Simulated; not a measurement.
# AlNH4 (triplet): one geometry, many settings at distance Al1–H4 along a hydrogen transfer = 1.921 Å

What do other methods and options give for AlNH4 (triplet) at this geometry, and how long do they take?

The runs use an electronic-structure code, Gaussian basis; the settings change from run to run.

5 further runs of the same task are left out: 3 that didn't finish, 2 set aside as unsound or not needed.

## 1. The geometry

The geometry derives from fragments relaxed apart (PBE0/def2-TZVP) and kept rigid, so it is no stationary point. A hydrogen atom is moved between rigid fragments.

6 atoms, charge 0, spin multiplicity 3.

Atoms are counted from 1 here; the program's logs count them from 0.

Bond lengths: Al1–H2 1.586 Å, Al1–H3 1.586 Å, Al1–H4 1.921 Å, N5–H6 1.040 Å. Angles: H2–Al1–H3 120.0°, H2–Al1–H4 120.0°, H3–Al1–H4 120.0°.

## 2. CCSD(T) on ROHF/6-31G*

in.yaml reads:

```yaml
crystal:
  periodic: [false, false, false]
  atoms:
    - {symbol: Al, position_ang: [-1.150132, 0.022483, 0.000000]}
    - {symbol: H, position_ang: [-1.943055, 1.395868, 0.000000]}
    - {symbol: H, position_ang: [-1.943056, -1.350901, 0.000000]}
    - {symbol: H, position_ang: [0.770868, 0.022483, 0.000000]}
    - {symbol: N, position_ang: [2.257868, 0.022483, 0.000000]}
    - {symbol: H, position_ang: [2.526950, -0.981743, 0.000000]}
basis:
  gaussian: {orbitals: "6-31G*"}
magnetization: {spin_polarized: false, initial_magnetization: 2}
correlation: {method: ccsd_t, electrons: outside_noble_gas}
```

Launch:

```
dft run in.yaml --threads 1 --pin off --events-out ev --progress --plain --max-ram 2393MiB
```

The log of the run, shortened:

```text
Functional definition: HF
  name "HF"
  cite "Fock, Z. Phys. 61, 126 (1930) doi:10.1007/BF01340294"
  parent pbe
[...]
429 factors; integrals over basis functions are off by at most 1.0e-3 eV
[...]
mean field -8123.01902867 eV, -298.5154433234 hartree, gradient 1.8e-6 eV, S^2 2.000000; 3 other end points of the search recorded, 0 dependent functions left out
determinant -8123.01902867 eV, -298.5154433234 hartree, with singles and doubles -8129.05511136 eV, -298.7372652711 hartree
determinant -8119.90893499 eV, -298.4011494888 hartree, with singles and doubles -8126.67656081 eV, -298.6498551504 hartree
determinant -8119.72453742 eV, -298.3943730032 hartree, with singles and doubles -8125.97821291 eV, -298.6241913386 hartree
6 core orbitals not correlated: weight in the atoms' cores, before any rotation towards them, 1.000 or more for the frozen orbitals, at most 0.000 for the correlated occupied ones
reference -8123.01902867 eV, -298.5154433234 hartree; 7, 5 occupied and 29, 31 virtual orbitals, 429 factors
second order -4.72873466 eV of doubles, -0.18263649 eV of singles
cycle   1  -6.03633339 eV  change   -2.5e-4 eV  update   2.1e-3
[...]
cycle   9  -6.03889806 eV  change    3.7e-6 eV  update   2.5e-6
perturbative correction -0.11510612 eV, -0.0042300717 hartree
Total energy: -8129.17303284 eV, -298.7415988054 hartree
```

Wall time 2.3 s (1 thread of Arm Neoverse V1, shared host).

From the report: correlation -6.1540 eV; T1 0.042; largest double amplitude 0.05.

## 3. HF/def2-SVP

in.yaml, as its differences from that of step 2:

```diff
@@ -10,4 +10,5 @@
 basis:
-  gaussian: {orbitals: "6-31G*"}
+  gaussian: {orbitals: def2-SVP, fitting: {mean_field: def2-universal-jkfit}}
 magnetization: {spin_polarized: false, initial_magnetization: 2}
-correlation: {method: ccsd_t, electrons: outside_noble_gas}
+hamiltonian: {xc: hf}
+output: {forces: true, orbitals: {seedname: orbitals}}
```

The command is unchanged.

The log of the run, shortened:

```text
Functional definition: HF
  name "HF"
  cite "Fock, Z. Phys. 61, 126 (1930) doi:10.1007/BF01340294"
  parent pbe
[...]
277 factors; integrals over basis functions are off by at most 4.1e-1 eV
[...]
mean field -8120.15048259 eV, -298.4100261995 hartree, gradient 1.6e-5 eV, S^2 2.000000; 0 other end points of the search recorded, 0 dependent functions left out
[...]
reference -8120.15048259 eV, -298.4100261995 hartree; 13, 11 occupied and 39, 41 virtual orbitals, 277 factors
Total energy: -8120.15048259 eV, -298.4100261995 hartree
Atom 0 at    -1.150132     0.022483     0.000000 Å, force     1.722932    -0.040612    -0.000000 eV/Å
Atom 1 at    -1.943055     1.395868     0.000000 Å, force     0.060466    -0.074466     0.000000 eV/Å
Atom 2 at    -1.943056    -1.350901     0.000000 Å, force     0.027098     0.061292     0.000000 eV/Å
Atom 3 at     0.770868     0.022483     0.000000 Å, force    -2.961366    -0.093900    -0.000000 eV/Å
Atom 4 at     2.257868     0.022483     0.000000 Å, force     1.582100    -0.393062     0.000000 eV/Å
Atom 5 at     2.526950    -0.981743     0.000000 Å, force    -0.431230     0.540748    -0.000000 eV/Å
Dipole moment:     0.001336    -0.290339    -0.000000 e Å
```

Wall time 0.3 s (1 thread of Arm Neoverse V1, shared host).

## 4. CCSD/cc-pVDZ

in.yaml, as its differences from that of step 3:

```diff
@@ -10,5 +10,5 @@
 basis:
-  gaussian: {orbitals: def2-SVP, fitting: {mean_field: def2-universal-jkfit}}
-magnetization: {spin_polarized: false, initial_magnetization: 2}
-hamiltonian: {xc: hf}
-output: {forces: true, orbitals: {seedname: orbitals}}
+  gaussian: {orbitals: cc-pVDZ}
+magnetization: {spin_polarized: true, initial_magnetization: 2}
+hamiltonian: {xc: {name: B3LYP}}
+correlation: {method: ccsd, electrons: valence}
```

Same command.

The log of the run, shortened:

```text
Functional definition: B3LYP
  name "B3LYP"
  cite "Stephens, Devlin, Chabalowski & Frisch, J. Phys. Chem. 98, 11623 (1994) doi:10.1021/j100096a001"
  cite "Becke, Phys. Rev. A 38, 3098 (1988) doi:10.1103/PhysRevA.38.3098"
  cite "Lee, Yang & Parr, Phys. Rev. B 37, 785 (1988) doi:10.1103/PhysRevB.37.785"
  cite "Vosko, Wilk & Nusair, Can. J. Phys. 58, 1200 (1980) doi:10.1139/p80-159"
[...]
493 factors; integrals over basis functions are off by at most 1.5e-3 eV
[...]
mean field -8147.91281755 eV, -299.4302731912 hartree, gradient 2.4e-6 eV, S^2 2.014994; 0 other end points of the search recorded, 0 dependent functions left out
6 core orbitals not correlated: weight in the atoms' cores, before any rotation towards them, 1.000 or more for the frozen orbitals, at most 0.000 for the correlated occupied ones
reference -8123.51895975 eV, -298.5338154517 hartree; 7, 5 occupied and 39, 41 virtual orbitals, 493 factors
second order -5.84543082 eV of doubles, -0.28223640 eV of singles
cycle   1  -6.72799821 eV  change   -6.0e-1 eV  update   6.4e-2
[...]
cycle  12  -7.03295816 eV  change    1.6e-6 eV  update   9.7e-6
Total energy: -8130.55191791 eV, -298.7922718970 hartree
```

Wall time 3 s (1 thread of Arm Neoverse V1, shared host).

From the report: ⟨S²⟩ of the determinant 2.015 (pure triplet: 2.00); correlation -7.0330 eV; T1 0.018; largest double amplitude 0.05. The orbitals are Kohn-Sham ones, so correlation energy and T1 don't compare with those on Hartree-Fock orbitals.

## 5. BCCD(T)/STO-3G

in.yaml, as its differences from that of step 4:

```diff
@@ -10,5 +10,7 @@
 basis:
-  gaussian: {orbitals: cc-pVDZ}
-magnetization: {spin_polarized: true, initial_magnetization: 2}
-hamiltonian: {xc: {name: B3LYP}}
-correlation: {method: ccsd, electrons: valence}
+  gaussian: {orbitals: STO-3G}
+magnetization: {spin_polarized: false, initial_magnetization: 2}
+hamiltonian: {xc: {name: r2SCAN}}
+correlation: {method: bccd_t, electrons: outside_noble_gas}
+scf: {omitted_lower_state_checks: [cluster_reference]}
+output: {forces: true}
```

The command is unchanged.

The log of the run, shortened:

```text
Functional definition: r2SCAN
  name "r2SCAN"
  cite "Furness, Kaplan, Ning, Perdew & Sun, J. Phys. Chem. Lett. 11, 8208 (2020) doi:10.1021/acs.jpclett.0c02405"
  cite "Furness, Kaplan, Ning, Perdew & Sun, J. Phys. Chem. Lett. 11, 9248 (2020) doi:10.1021/acs.jpclett.0c03077"
  parent r2scan
[...]
204 factors; integrals over basis functions are off by at most 3.7e-5 eV
[...]
mean field -8045.57512152 eV, -295.6694322293 hartree, gradient 7.9e-6 eV, S^2 2.000000; 0 other end points of the search recorded, 0 dependent functions left out
6 core orbitals not correlated: weight in the atoms' cores, before any rotation towards them, 0.999 or more for the frozen orbitals, at most 0.000 for the correlated occupied ones
reference -8023.93007222 eV, -294.8739913390 hartree; 7, 5 occupied and 5, 7 virtual orbitals, 204 factors
second order -1.90449811 eV of doubles, -0.31519403 eV of singles
cycle   1  -2.90481515 eV  change   -6.7e-1 eV  update   8.0e-2
[...]
cycle  14  -3.23273375 eV  change    5.3e-7 eV  update   1.3e-6
perturbative correction -0.02405546 eV, -0.0008840218 hartree
[...]
Total energy: -8027.18686143 eV, -294.9936761350 hartree
Atom 0 at    -1.150132     0.022483     0.000000 Å, force     1.578239     0.010019     0.000000 eV/Å
Atom 1 at    -1.943055     1.395868     0.000000 Å, force     0.659397    -1.330245    -0.000000 eV/Å
Atom 2 at    -1.943056    -1.350901     0.000000 Å, force     0.661233     1.305859    -0.000000 eV/Å
Atom 3 at     0.770868     0.022483     0.000000 Å, force    -2.688458    -0.352331     0.000000 eV/Å
Atom 4 at     2.257868     0.022483     0.000000 Å, force    -0.499852     3.657134    -0.000000 eV/Å
Atom 5 at     2.526950    -0.981743     0.000000 Å, force     0.289441    -3.290436    -0.000000 eV/Å
Dipole moment:    -0.052299    -0.244786     0.000000 e Å
Checks for a lower state left out: cluster_reference
```

Wall time 3.8 s (1 thread of Arm Neoverse V1, shared host).

From the report: correlation -3.2568 eV; largest double amplitude 0.10.

## 6. The runs in one table

Where basis and cores are those of an earlier UCCSDT(Q)/cc-pVDZ run (-8130.7986 eV), and the state is the same kind, the miss against it is given.

```
                              level         correlated  functions  energy (eV)  from UCCSDT(Q) (meV)   time
             CCSD(T) on ROHF/6-31G*  outside noble gas         42   -8129.1730                        2.3 s
                        HF/def2-SVP                            52   -8120.1505                        0.3 s
   CCSD/cc-pVDZ (on B3LYP orbitals)            valence         52   -8130.5519                 246.6    3 s
BCCD(T)/STO-3G (on r2SCAN orbitals)  outside noble gas         18   -8027.1869                        3.8 s
```

## 7. Summary of results

| quantity | value |
| --- | --- |
| runs | 4 |
| quickest | HF/def2-SVP, 0.3 s |
| slowest | BCCD(T)/STO-3G (on r2SCAN orbitals), 3.8 s |

What this shows: Total energies in different bases, with other cores or another treatment of relativity can't be set against each other. BCCD(T)/STO-3G (on r2SCAN orbitals) took 13 times as long as HF/def2-SVP; the jobs differ in more than the method. Cores frozen from Kohn-Sham orbitals shift the total energy.
